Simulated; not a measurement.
# Palladium, fcc under revPBE: from relaxation to bulk modulus

The plan for palladium in the fcc structure: relax it, solve it on a dense k-mesh, switch on spin-orbit coupling, then scale the cell to 7 volumes from 88 to 112 % of the relaxed one and try a fit of the equation of state. The start is ferromagnetic. The k-meshes are 14×14×14 for the relaxation; 22×22×22 for the dense run; 14×14×14 for spin-orbit coupling; 22×22×22 for the volumes. The starting cell is the deposited one, from the Crystallography Open Database.

Program: an electronic-structure code. Level of theory: DFT revPBE, plane waves (420 eV) with PAW, scalar-relativistic; the PAW data stem from PBE, with regenerated cores. These are calculated values, not measurements.

**1. The starting structure**

The structure is cubic, space group Fm-3m (No. 225). Conventional cell: a = 3.890 Å, b = 3.890 Å, c = 3.890 Å, α = 90.00°, β = 90.00°, γ = 90.00°. Around Pd (site symmetry m-3m) lie 12 Pd at 2.75 Å.

Coordinates:

```
CELL_PARAMETERS angstrom
0.00000 1.94490 1.94490
1.94490 0.00000 1.94490
1.94490 1.94490 0.00000
ATOMIC_POSITIONS crystal
Pd 0.00000 0.00000 0.00000
```

Starting moments (μB): +0.5.

**2. Relaxation of the cell**

File input.yaml:

```yaml
crystal:
  lattice:
    - [0.0, 1.9449, 1.9449]
    - [1.9449, 0.0, 1.9449]
    - [1.9449, 1.9449, 0.0]
  atoms:
    - { symbol: Pd, position: [0.0, 0.0, 0.0], spin: 0.5 }
hamiltonian:
  xc: revpbe
  pseudopotentials:
    kind: paw
    paw:
      Pd: "pseudopotentials/Pd.paw"
basis:
  ecutwfc: 420
  fft_grid_basis: typed
kpoints:
  mp_grid: { grid: [14, 14, 14], shift: [0, 0, 0] }
magnetization:
  spin_polarized: true
scf:
  occupations: { method: fermi_dirac, width: 0.05 }
relax:
  max_steps: 60
  f_tol: 0.01
  cell: {}
```

The log of the run:

```text
Engine: dft, x86_64-unknown-linux-gnu
Pseudopotentials: kind: paw
Pseudopotential: Pd, paw, valence charge 18, recommended cutoff 420 eV (normal), <dir>
Functional definition: revPBE
  parameter kappa = 1.245
  parameter beta = 0.06672455060314922
  exchange = pbe_x(kappa = kappa, mu = beta*pi^2/3)
  correlation = pbe_c(beta = beta)
Crystal: 1 atoms, lattice volume = 14.714 Å³
Basis set: ecut = 420 eV, 283 PW (Γ), exchange–correlation on 40×40×40 points (8 copies of the dense FFT grid, shifted against one another)
Bands: 14, of which v1, the nominal top of the filled ones, is band 9 counted from 1 (8 counted from 0)
Symmetry: 48 space group operations
Space group: Fm-3m (ITA 225), of the structure as read, at distance tolerance 2.5e-5 Å
Magnetic group: BNS 225.116 (UNI 1618), of the structure as read, at distance tolerance 2.5e-5 Å
k-points: 104 of 2744
Non-local potential: Pd, projectors of the file, l = 0: 2, l = 1: 2, l = 2: 2, l = 3: 1
PAW form: soft (Blöchl's): semilocal exchange-correlation on the pseudo side does not see the compensation charge
PAW frozen core: Pd, regenerated for the run's functional, and the local potential with it (the file was generated under x = pbe(κ = 0.804, μ = 0.2195149727645171), c = pbe(β = 0.06672455060314922))
PAW one-centre angular grid: Pd, 590 points (default); XC on 64 Gauss nodes
Initial density: superposition of atomic densities (chi_scale 0.1, normalization cell)
Starting moments: Σ|m| = 0.5 μB on 1 of 1 site
Initial wavefunctions: pseudopotential atomic-orbital guess
Functional: x = revpbe(κ = 1.245, μ = 0.2195149727645171), c = pbe(β = 0.06672455060314922)
SCF iter   1: F=—  HF=-6979.132602 eV  |F-HF|=—  |Δ(HF+E_count)|=         —  Δρ=8.17e-2 (↑8.17e-2 ↓6.74e-2)  dr2=3.20e0  dr2_m=1.81e-2  M=0.345 μB ∫|m|=0.354 μB  β_m=0.30  ethr=3.10e-3  ⟨swp⟩=5.4  Hψ=15519  notcnv=0
preconditioner: auto → none  [metal: Δε(μ)=0.007 eV  Ē_g=15.643 eV  σ=0.050 eV  W_gap=0.04  n_scr=8 (ndim 8)  ℏωp=30.6 eV  f_vac=0.000  D(μ)=1.88/eV (n_scr^D=26)  sad-step TF]
SCF iter   2: F=—  HF=-6978.589677 eV  |F-HF|=—  |Δ(HF+E_count)|=   5.43e-1  Δρ=4.82e-2 (↑4.82e-2 ↓4.15e-2)  dr2=1.15e0  dr2_m=7.47e-3  M=0.352 μB ∫|m|=0.364 μB  β_m=0.30  ethr=3.10e-3  ⟨swp⟩=2.7  Hψ=6115  notcnv=0  defer=101
SCF iter   3: F=—  HF=-6978.309901 eV  |F-HF|=—  |Δ(HF+E_count)|=   2.80e-1  Δρ=1.57e-2 (↑1.11e-2 ↓1.57e-2)  dr2=3.76e-2  dr2_m=2.18e-3  M=0.376 μB ∫|m|=0.383 μB  β_m=0.30  ethr=3.10e-3  ⟨swp⟩=2.0  Hψ=4736  notcnv=0  defer=101
SCF iter   4: F=—  HF=-6978.316722 eV  |F-HF|=—  |Δ(HF+E_count)|=   6.82e-3  Δρ=4.68e-3 (↑4.68e-3 ↓2.81e-3)  dr2=3.52e-3  dr2_m=1.21e-3  M=0.374 μB ∫|m|=0.382 μB  β_m=0.30  ethr=2.09e-4  ⟨swp⟩=2.0  Hψ=7139  notcnv=0  defer=115
SCF iter   5: F=—  HF=-6978.316628 eV  |F-HF|=—  |Δ(HF+E_count)|=   9.43e-5  Δρ=2.49e-3 (↑2.49e-3 ↓2.30e-3)  dr2=9.91e-5  dr2_m=6.69e-4  M=0.372 μB ∫|m|=0.381 μB  β_m=0.30  ethr=1.96e-5  ⟨swp⟩=2.1  Hψ=3705  notcnv=0  defer=115
SCF iter   6: F=—  HF=-6978.317272 eV  |F-HF|=—  |Δ(HF+E_count)|=   6.44e-4  Δρ=1.71e-3 (↑1.71e-3 ↓1.63e-3)  dr2=1.38e-5  dr2_m=3.72e-4  M=0.370 μB ∫|m|=0.381 μB  β_m=0.30  ethr=5.51e-7  ⟨swp⟩=2.2  Hψ=4530  notcnv=0  defer=115
SCF iter   7: F=—  HF=-6978.317371 eV  |F-HF|=—  |Δ(HF+E_count)|=   9.91e-5  Δρ=1.27e-3 (↑1.21e-3 ↓1.27e-3)  dr2=2.97e-7  dr2_m=2.06e-4  M=0.369 μB ∫|m|=0.380 μB  β_m=0.30  ethr=7.68e-8  ⟨swp⟩=2.2  Hψ=4379  notcnv=0  defer=115
Mixer restart at iter 7: flushing history
spin-set hold released at iteration 7 (site moments contracting): the magnetisation degrees of freedom join the quasi-Newton model from the next iteration; the mixer history was flushed
SCF iter   8: F=—  HF=-6978.317428 eV  |F-HF|=—  |Δ(HF+E_count)|=   5.71e-5  Δρ=9.49e-4 (↑8.94e-4 ↓9.49e-4)  dr2=2.57e-7  dr2_m=1.14e-4  M=0.368 μB ∫|m|=0.380 μB  β_m=0.65  ethr=1.65e-9  ⟨swp⟩=2.0  Hψ=4740  notcnv=0  defer=115
SCF iter   9: F=—  HF=-6978.317501 eV  |F-HF|=—  |Δ(HF+E_count)|=   7.29e-5  Δρ=3.80e-5 (↑2.02e-5 ↓3.80e-5)  dr2=5.36e-8  dr2_m=7.94e-8  M=0.366 μB ∫|m|=0.379 μB  β_m=0.82  ethr=1.43e-9  ⟨swp⟩=3.7  Hψ=6585  notcnv=0  defer=115
SCF iter  10: F=—  HF=-6978.317502 eV  |F-HF|=—  |Δ(HF+E_count)|=   6.79e-7  Δρ=1.85e-5 (↑8.95e-6 ↓1.85e-5)  dr2=7.11e-8  dr2_m=8.62e-9  M=0.366 μB ∫|m|=0.379 μB  β_m=0.81  ethr=2.98e-10  ⟨swp⟩=3.5  Hψ=7790  notcnv=0
SCF iter  11: F=—  HF=-6978.317502 eV  |F-HF|=—  |Δ(HF+E_count)|=   1.13e-8  Δρ=1.44e-5 (↑1.44e-5 ↓8.28e-6)  dr2=5.98e-8  dr2_m=3.24e-9  M=0.366 μB ∫|m|=0.379 μB  β_m=0.65  ethr=2.98e-10  ⟨swp⟩=3.7  Hψ=7757  notcnv=0
SCF iter  12: F=—  HF=-6978.317502 eV  |F-HF|=—  |Δ(HF+E_count)|=   1.27e-8  Δρ=3.32e-6 (↑3.31e-6 ↓3.32e-6)  dr2=1.20e-11  dr2_m=1.48e-9  M=0.366 μB ∫|m|=0.379 μB  β_m=0.83  ethr=2.98e-10  ⟨swp⟩=3.0  Hψ=7560  notcnv=0
SCF iter  13: F=—  HF=-6978.317502 eV  |F-HF|=—  |Δ(HF+E_count)|=   2.08e-9  Δρ=1.65e-6 (↑1.48e-6 ↓1.65e-6)  dr2=6.64e-12  dr2_m=3.30e-10  M=0.366 μB ∫|m|=0.379 μB  β_m=0.91  ethr=1.00e-12  ⟨swp⟩=3.0  Hψ=6147  notcnv=0
SCF iter  14: F=-6978.317502 eV  HF=-6978.317502 eV  |F-HF|=2.73e-12  |Δ(HF+E_count)|=  5.28e-10  Δρ=1.84e-7 (↑1.84e-7 ↓1.66e-7)  dr2=8.94e-13  dr2_m=3.90e-12  M=0.366 μB ∫|m|=0.379 μB  ethr=1.00e-12  ⟨swp⟩=2.0  Hψ=5646  notcnv=0
SCF 1 converged in 14 iterations: F = -6978.317502 eV  dr2 = 8.94e-13
relax step   1: F+E_penalty+E_count = -6978.31750155 eV  Δ(F+E_penalty+E_count) = +0.000e0 eV  max|allowed force component| = 0.000e0 eV/Å  Δτ_max = 0.0000 Å  P = +11.605 GPa  Ω = 14.714 Å³  (14 SCF iters, dr2 threshold 1.00e-7 eV, accepted)
Crystal: 1 atoms, lattice volume = 16.271 Å³
Basis set: ecut = 420 eV, 331 PW (Γ), exchange–correlation on 40×40×40 points (8 copies of the dense FFT grid, shifted against one another)
Initial density: handed on by an earlier stage of this run
Starting moments: Σ|m| = 0.5 μB on 1 of 1 site; this step starts from the density that it was given
Initial wavefunctions: those handed on with the density
iter 1 solved again at ethr=9.47e-5 eV; its pass at ethr=3.10e-3 eV (dr2=1.70e-2 eV) is discarded
SCF iter   1: F=—  HF=-6978.343414 eV  |F-HF|=—  |Δ(HF+E_count)|=         —  Δρ=6.64e-3 (↑6.64e-3 ↓4.11e-3)  dr2=1.74e-2  dr2_m=5.77e-4  M=0.385 μB ∫|m|=0.404 μB  β_m=0.30  ethr=9.47e-5  ⟨swp⟩=1.0  Hψ=20625  notcnv=0
preconditioner: auto → none  [metal: Δε(μ)=0.012 eV  Ē_g=15.269 eV  σ=0.050 eV  W_gap=0.06  n_scr=8 (ndim 8)  ℏωp=29.1 eV  f_vac=0.000  D(μ)=2.20/eV (n_scr^D=26)]
SCF iter   2: F=—  HF=-6978.340399 eV  |F-HF|=—  |Δ(HF+E_count)|=   3.01e-3  Δρ=3.45e-3 (↑3.45e-3 ↓3.19e-3)  dr2=2.20e-3  dr2_m=5.29e-4  M=0.393 μB ∫|m|=0.412 μB  β_m=0.36  ethr=9.47e-5  ⟨swp⟩=2.7  Hψ=4543  notcnv=0
SCF iter   3: F=—  HF=-6978.340533 eV  |F-HF|=—  |Δ(HF+E_count)|=   1.34e-4  Δρ=2.19e-3 (↑2.19e-3 ↓2.11e-3)  dr2=6.23e-4  dr2_m=3.62e-4  M=0.400 μB ∫|m|=0.419 μB  β_m=0.58  ethr=1.22e-5  ⟨swp⟩=1.0  Hψ=2912  notcnv=0
SCF iter   4: F=—  HF=-6978.340777 eV  |F-HF|=—  |Δ(HF+E_count)|=   2.45e-4  Δρ=9.00e-4 (↑8.07e-4 ↓9.00e-4)  dr2=8.02e-6  dr2_m=1.06e-4  M=0.415 μB ∫|m|=0.435 μB  β_m=0.79  ethr=3.46e-6  ⟨swp⟩=1.5  Hψ=3838  notcnv=0
SCF iter   5: F=—  HF=-6978.340846 eV  |F-HF|=—  |Δ(HF+E_count)|=   6.89e-5  Δρ=1.17e-4 (↑7.96e-5 ↓1.17e-4)  dr2=5.27e-7  dr2_m=1.11e-6  M=0.430 μB ∫|m|=0.451 μB  β_m=0.89  ethr=4.46e-8  ⟨swp⟩=2.0  Hψ=4725  notcnv=0
iter 6 did not close the SCF: its close was put off for a magnetic moment that had not settled (scf_convergence_deferred on its scf_iter line)
SCF iter   6: F=-6978.340848 eV  HF=-6978.340848 eV  |F-HF|=5.50e-8  |Δ(HF+E_count)|=   1.87e-6  Δρ=1.73e-5 (↑1.73e-5 ↓1.42e-5)  dr2=2.52e-8  dr2_m=2.14e-8  M=0.431 μB ∫|m|=0.452 μB  β_m=0.95  ethr=5.56e-10  ⟨swp⟩=4.0  Hψ=8633  notcnv=0
iter 7 did not close the SCF: its close was put off for a magnetic moment that had not settled (scf_convergence_deferred on its scf_iter line)
SCF iter   7: F=-6978.340848 eV  HF=-6978.340848 eV  |F-HF|=1.82e-9  |Δ(HF+E_count)|=   8.60e-8  Δρ=3.78e-6 (↑2.75e-6 ↓3.78e-6)  dr2=1.93e-10  dr2_m=1.57e-9  M=0.431 μB ∫|m|=0.452 μB  β_m=0.97  ethr=1.40e-10  ⟨swp⟩=1.5  Hψ=9030  notcnv=0
SCF iter   8: F=-6978.340848 eV  HF=-6978.340848 eV  |F-HF|=1.36e-11  |Δ(HF+E_count)|=   3.16e-9  Δρ=5.45e-7 (↑4.12e-7 ↓5.45e-7)  dr2=6.61e-12  dr2_m=3.31e-11  M=0.431 μB ∫|m|=0.452 μB  ethr=1.07e-12  ⟨swp⟩=1.0  Hψ=8820  notcnv=0
SCF 2 converged in 8 iterations: F = -6978.340848 eV  dr2 = 6.61e-12
relax step   2: F+E_penalty+E_count = -6978.34084822 eV  Δ(F+E_penalty+E_count) = -2.335e-2 eV  max|allowed force component| = 0.000e0 eV/Å  Δτ_max = 0.0000 Å  P = -4.923 GPa  Ω = 16.271 Å³  energy of the carried Pulay correction = -7.304e-4 eV  (8 SCF iters, dr2 threshold 1.00e-7 eV, accepted)
Crystal: 1 atoms, lattice volume = 15.774 Å³
iter 1 solved again at ethr=1.12e-5 eV; its pass at ethr=3.10e-3 eV (dr2=2.01e-3 eV) is discarded
SCF iter   1: F=—  HF=-6978.350382 eV  |F-HF|=—  |Δ(HF+E_count)|=         —  Δρ=1.94e-3 (↑1.94e-3 ↓1.42e-3)  dr2=1.72e-3  dr2_m=2.57e-5  M=0.427 μB ∫|m|=0.446 μB  β_m=0.30  ethr=1.12e-5  ⟨swp⟩=1.2  Hψ=19422  notcnv=0
preconditioner: auto → none  [metal: Δε(μ)=0.002 eV  Ē_g=15.525 eV  σ=0.050 eV  W_gap=0.01  n_scr=8 (ndim 8)  ℏωp=29.6 eV  f_vac=0.000  D(μ)=1.96/eV (n_scr^D=26)]
SCF iter   2: F=—  HF=-6978.350060 eV  |F-HF|=—  |Δ(HF+E_count)|=   3.22e-4  Δρ=9.24e-4 (↑9.24e-4 ↓8.89e-4)  dr2=1.97e-4  dr2_m=2.09e-5  M=0.425 μB ∫|m|=0.445 μB  β_m=0.35  ethr=9.53e-6  ⟨swp⟩=2.0  Hψ=3807  notcnv=0
SCF iter   3: F=—  HF=-6978.350056 eV  |F-HF|=—  |Δ(HF+E_count)|=   4.47e-6  Δρ=5.47e-4 (↑5.32e-4 ↓5.47e-4)  dr2=5.46e-5  dr2_m=1.21e-5  M=0.424 μB ∫|m|=0.444 μB  β_m=0.56  ethr=1.10e-6  ⟨swp⟩=1.0  Hψ=2912  notcnv=0
SCF iter   4: F=—  HF=-6978.350064 eV  |F-HF|=—  |Δ(HF+E_count)|=   8.29e-6  Δρ=1.41e-4 (↑1.25e-4 ↓1.41e-4)  dr2=1.67e-7  dr2_m=2.47e-6  M=0.422 μB ∫|m|=0.442 μB  β_m=0.78  ethr=3.03e-7  ⟨swp⟩=1.5  Hψ=3822  notcnv=0
SCF iter   5: F=—  HF=-6978.350066 eV  |F-HF|=—  |Δ(HF+E_count)|=   1.53e-6  Δρ=4.06e-5 (↑3.80e-5 ↓4.06e-5)  dr2=1.31e-8  dr2_m=2.14e-7  M=0.421 μB ∫|m|=0.440 μB  β_m=0.89  ethr=5.56e-10  ⟨swp⟩=4.0  Hψ=8484  notcnv=0
iter 6 did not close the SCF: its close was put off for a magnetic moment that had not settled (scf_convergence_deferred on its scf_iter line)
SCF iter   6: F=-6978.350066 eV  HF=-6978.350066 eV  |F-HF|=3.81e-9  |Δ(HF+E_count)|=   2.06e-7  Δρ=7.58e-6 (↑7.58e-6 ↓5.59e-6)  dr2=2.31e-9  dr2_m=4.91e-9  M=0.420 μB ∫|m|=0.439 μB  β_m=0.94  ethr=7.27e-11  ⟨swp⟩=3.4  Hψ=7667  notcnv=0
SCF iter   7: F=-6978.350066 eV  HF=-6978.350066 eV  |F-HF|=4.73e-11  |Δ(HF+E_count)|=   8.75e-9  Δρ=7.34e-7 (↑3.69e-7 ↓7.34e-7)  dr2=2.45e-11  dr2_m=4.25e-11  M=0.420 μB ∫|m|=0.439 μB  ethr=1.28e-11  ⟨swp⟩=1.0  Hψ=8474  notcnv=0
SCF 3 converged in 7 iterations: F = -6978.350066 eV  dr2 = 2.45e-11
relax step   3: F+E_penalty+E_count = -6978.35006576 eV  Δ(F+E_penalty+E_count) = -9.218e-3 eV  max|allowed force component| = 0.000e0 eV/Å  Δτ_max = 0.0000 Å  P = -0.730 GPa  Ω = 15.774 Å³  energy of the carried Pulay correction = -5.053e-4 eV  (7 SCF iters, dr2 threshold 1.00e-7 eV, accepted)
[... 11 lines left out ...]
relax step   4: F+E_penalty+E_count = -6978.35027970 eV  Δ(F+E_penalty+E_count) = -2.139e-4 eV  max|allowed force component| = 0.000e0 eV/Å  Δτ_max = 0.0000 Å  P = +0.061 GPa  Ω = 15.691 Å³  energy of the carried Pulay correction = -4.668e-4 eV  (6 SCF iters, dr2 threshold 1.00e-7 eV, accepted)
[... 10 lines left out ...]
relax step   5: F+E_penalty+E_count = -6978.35027794 eV  Δ(F+E_penalty+E_count) = +1.755e-6 eV  max|allowed force component| = 0.000e0 eV/Å  Δτ_max = 0.0000 Å  P = -0.001 GPa  Ω = 15.697 Å³  energy of the carried Pulay correction = -4.697e-4 eV  (5 SCF iters, dr2 threshold 9.16e-9 eV, accepted)
Initial wavefunctions: pseudopotential atomic-orbital guess (no wavefunctions were taken with the density)
iter 1 solved again at ethr=1.84e-8 eV; its pass at ethr=3.10e-3 eV (dr2=3.32e-6 eV) is discarded
SCF iter   1: F=—  HF=-6978.350493 eV  |F-HF|=—  |Δ(HF+E_count)|=         —  Δρ=2.31e-4 (↑2.31e-4 ↓2.16e-4)  dr2=1.03e-6  dr2_m=1.64e-8  M=0.417 μB ∫|m|=0.436 μB  β_m=0.30  ethr=1.84e-8  ⟨swp⟩=2.8  Hψ=23935  notcnv=0
preconditioner: auto → none  [metal: Δε(μ)=0.007 eV  Ē_g=15.601 eV  σ=0.050 eV  W_gap=0.04  n_scr=8 (ndim 8)  ℏωp=29.6 eV  f_vac=0.000  D(μ)=2.00/eV (n_scr^D=26)]
SCF iter   2: F=—  HF=-6978.350550 eV  |F-HF|=—  |Δ(HF+E_count)|=   5.67e-5  Δρ=1.61e-4 (↑1.61e-4 ↓1.51e-4)  dr2=4.73e-7  dr2_m=8.33e-9  M=0.417 μB ∫|m|=0.436 μB  β_m=0.59  ethr=5.71e-9  ⟨swp⟩=1.0  Hψ=2912  notcnv=0
SCF iter   3: F=—  HF=-6978.350603 eV  |F-HF|=—  |Δ(HF+E_count)|=   5.27e-5  Δρ=1.76e-5 (↑1.67e-5 ↓1.76e-5)  dr2=5.90e-8  dr2_m=6.18e-10  M=0.417 μB ∫|m|=0.436 μB  β_m=0.49  ethr=2.63e-9  ⟨swp⟩=2.4  Hψ=3956  notcnv=0
SCF iter   4: F=—  HF=-6978.350603 eV  |F-HF|=—  |Δ(HF+E_count)|=   3.79e-7  Δρ=6.19e-6 (↑6.19e-6 ↓5.75e-6)  dr2=1.50e-9  dr2_m=3.41e-10  M=0.417 μB ∫|m|=0.436 μB  β_m=0.67  ethr=3.28e-10  ⟨swp⟩=2.3  Hψ=4111  notcnv=0
SCF iter   5: F=—  HF=-6978.350603 eV  |F-HF|=—  |Δ(HF+E_count)|=   6.53e-8  Δρ=1.62e-6 (↑7.31e-7 ↓1.62e-6)  dr2=2.35e-10  dr2_m=1.72e-10  M=0.417 μB ∫|m|=0.436 μB  β_m=0.83  ethr=8.32e-12  ⟨swp⟩=2.5  Hψ=4738  notcnv=0
SCF iter   6: F=—  HF=-6978.350603 eV  |F-HF|=—  |Δ(HF+E_count)|=   1.24e-7  Δρ=6.64e-7 (↑6.64e-7 ↓5.96e-7)  dr2=1.18e-12  dr2_m=5.60e-11  M=0.417 μB ∫|m|=0.436 μB  β_m=0.92  ethr=1.00e-12  ⟨swp⟩=3.1  Hψ=11516  notcnv=0
SCF iter   7: F=-6978.350603 eV  HF=-6978.350603 eV  |F-HF|=9.09e-13  |Δ(HF+E_count)|=  6.18e-11  Δρ=4.21e-8 (↑4.21e-8 ↓3.13e-8)  dr2=2.80e-13  dr2_m=9.42e-14  M=0.417 μB ∫|m|=0.436 μB  ethr=1.00e-12  ⟨swp⟩=5.0  Hψ=9939  notcnv=0
SCF 6 converged in 7 iterations: F = -6978.350603 eV  dr2 = 2.80e-13
relax step   6: F+E_penalty+E_count = -6978.35060284 eV  Δ(F+E_penalty+E_count) = -3.249e-4 eV  max|allowed force component| = 0.000e0 eV/Å  Δτ_max = 0.0000 Å  P = -0.036 GPa  Ω = 15.697 Å³  stress off target by 3.64e-2 GPa  SCF on the basis re-selected at this cell (its energy is not comparable with the rows above)  (7 SCF iters)
basis re-selected at this cell: Δ(F+E_penalty+E_count) = -3.249e-4 eV, ΔP = -0.036 GPa vs the last step (what re-selecting the basis moved, of the pressure what is left beyond the Pulay correction that the steps carried, after the strain that the cell walked since its last selection, with what the two solves' SCF thresholds leave and, on support functions, any second-order correction that the steps lacked; it is no measure of the basis error at this ecutwfc). This SCF's stress stands 3.64e-2 GPa from its target on what of the cell is left free (relax.cell.stress_tol is 5.00e-2 GPa) and its largest allowed force component is 0.00e0 eV/Å (relax.f_tol is 1.00e-2 eV/Å): within both
SCF converged after 7 iterations
Magnetization: 0.4175 μB (9.2087 up, 8.7913 down)
Absolute magnetization: 0.4364 μB (∫|ρ↑−ρ↓|, with the PAW one-centre terms)
Spin contamination: 0.0013 ħ² per cell (⟨S²⟩ above its minimum at these occupations)
Per-site moments (μB) at R_I (Å): [(0.4253584504443488, 1.1593115950817012)]
Free energy (F): -6978.350603 eV
Harris-Foulkes:  -6978.350603 eV  (|F-HF|=9.09e-13)
Internal energy: -6978.334360 eV  (E = F + TS)
E sigma→0 (E₀):  -6978.342481 eV
Entropy (-TS):   -0.016243 eV (-16.243 meV/atom)
Fermi energy:    18.330126 eV
--- Per-component energies (eV) ---
  E_band       = -160.011506
  E_kinetic    = 512.832384
  E_local      = -1836.033076  (includes V_loc(G=0)·N_el)
  E_nonlocal   = 216.712181
  E_hartree    = 743.275774
  E_xc         = -168.423772
  E_vxc        = -211.025697  (∫ρ·V_xc dr)
  E_paw        = -3755.693228  (= ΣΔE_a)
  E_vpaw       = -329.049045  (= ΣTr[D̂ρ^β])
  E_aug_tail   = 0.000222  (compensation charges beyond the density's cutoff)
  E_ewald      = -2690.926684
  E_core_change = -0.078162  (= ΣΔE_core)
  E_smearing   = -0.016243  (= −TS)
  E_closure    = 0.000000  (closes the sum)
  Σ components = -6978.350603   (vs F -6978.350603, Δ=0.00e0)
--- Forces (eV/Å), atoms counted from 1 ---
  atom   1  Pd     0.00000000    -0.00000000    -0.00000000
  max |Σ_I F_I| component: 2.77e-32 eV/Å
--- Stress (GPa, compression-positive) ---
       -0.036401      -0.000000      -0.000000
       -0.000000      -0.036401      -0.000000
       -0.000000      -0.000000      -0.036401
  P = ⅓ Tr σ = -0.0364 GPa (-0.364 kbar)
--- Relaxed structure (5 steps of the walk, 5 accepted, 1 SCFs on fresh bases) ---
  F+E_penalty+E_count = -6978.35060284 eV   max|allowed force component| = 0.000e0 eV/Å   (the final SCF, on the basis selected at the relaxed cell)
  cell:  # Å, volume = 15.6969 Å³
    - [-1.0708241420072016e-33, 1.9872899160980944, 1.9872899160980944]
    - [1.9872899160980944, -7.682879321451613e-35, 1.9872899160980944]
    - [1.9872899160980944, 1.9872899160980944, -1.044949342683666e-33]
  atoms:
    - { symbol: Pd, position: [0.0, 0.0, 0.0] }
```

It took 24 s on 1 thread of an x86-64 CPU, shared host; peak memory 0.43 GiB.

The steps of the relaxation:

```csv
step,energy change (meV/atom),largest force (eV/Å),pressure (GPa),volume (Å³/atom)
1,0.00,0.0000,11.61,14.714
2,-23.35,0.0000,-4.92,16.271
3,-32.56,0.0000,-0.73,15.774
4,-32.78,0.0000,0.06,15.691
5,-32.78,0.0000,0.00,15.697
6,-33.10,0.0000,-0.04,15.697
```

Steps that repeat a cell are solved on a basis chosen anew, so their changes of energy are no gain of the relaxation.

The cell of the run, before and after:

|  | before | after | change |
| --- | --- | --- | --- |
| a (Å) | 2.751 | 2.810 | +2.2 % |
| b (Å) | 2.751 | 2.810 | +2.2 % |
| c (Å) | 2.751 | 2.810 | +2.2 % |
| volume (Å³/atom) | 14.714 | 15.697 | +6.7 % |
| shortest distance (Å) | 2.751 | 2.810 | +2.2 % |
| space group (spins left aside) | Fm-3m | Fm-3m | same |

**3. Single point on a dense mesh**

File input.yaml:

```yaml
crystal:
  lattice:
    - [0.0, 1.9872899161, 1.9872899161]
    - [1.9872899161, 0.0, 1.9872899161]
    - [1.9872899161, 1.9872899161, 0.0]
  atoms:
    - { symbol: Pd, position: [0.0, 0.0, 0.0], spin: 0.425 }
hamiltonian:
  xc: revpbe
  pseudopotentials:
    kind: paw
    paw:
      Pd: "pseudopotentials/Pd.paw"
basis:
  ecutwfc: 420
  fft_grid_basis: typed
kpoints:
  mp_grid: { grid: [22, 22, 22], shift: [0, 0, 0] }
magnetization:
  spin_polarized: true
scf:
  occupations: { method: fermi_dirac, width: 0.05 }
```

The log of the run (excerpt; [...] marks lines left out):

```text
[...]
[... 3 set-up lines as earlier in the session ...]
[...]
Crystal: 1 atoms, lattice volume = 15.697 Å³
Basis set: ecut = 420 eV, 331 PW (Γ)
Bands: 14, of which v1, the nominal top of the filled ones, is band 9 counted from 1 (8 counted from 0)
[... 1 set-up line as earlier in the session ...]
[...]
SCF converged after 11 iterations
Magnetization: 0.3313 μB (9.1657 up, 8.8343 down)
Absolute magnetization: 0.3525 μB (∫|ρ↑−ρ↓|, with the PAW one-centre terms)
Spin contamination: 0.0012 ħ² per cell (⟨S²⟩ above its minimum at these occupations)
Per-site moments (μB) at R_I (Å): [(0.3408132854501775, 1.1593115950828128)]
Free energy (F): -6978.353983 eV
[...]
E sigma→0 (E₀):  -6978.345387 eV
Entropy (-TS):   -0.017191 eV (-17.191 meV/atom)
Fermi energy:    18.319728 eV
[...]
```

It took 14 s on 1 thread of an x86-64 CPU, shared host; peak memory 0.5 GiB.

[end of part 1 of 2]
